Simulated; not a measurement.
Results of PBE (plane waves, PAW) for chalcopyrite AgAlSe₂.

Settings: plane-wave cutoff 520 eV, 8×8×8 k mesh, Fermi–Dirac smearing 0.01 eV, no spin polarisation, scalar-relativistic PAW data made under PBE.

Properties against volume:

Shape and atoms are relaxed at each volume.

```
V (Å³/atom)  P (GPa)  direct gap at Γ (eV)   c (Å)  a (Å)
-----------  -------  --------------------  ------  -----
24.255          2.37                 1.223  10.940  5.956
24.760          1.12                 1.162  11.037  5.991
25.265         -0.01                 1.104  11.122  6.029
25.771         -1.00                 1.050  11.209  6.065
26.276         -1.88                 1.001  11.292  6.102
```

A straight line through the gaps at Γ against ln V gives a volume deformation potential dE_g(Γ)/d ln V of -2.8 eV: the gap at Γ widens under compression.

Measured, for comparison: band gap 2.55 eV (temperature not stated, not corrected to a static lattice, direct or pseudo-direct at Γ; as tabulated in Ghosh et al. (2024), arXiv:2401.16805).

Note: the volume lies 6 % above that of the published cell; the bulk modulus comes from volumes at which shape and atoms were relaxed.

Spin–orbit coupling is not included.
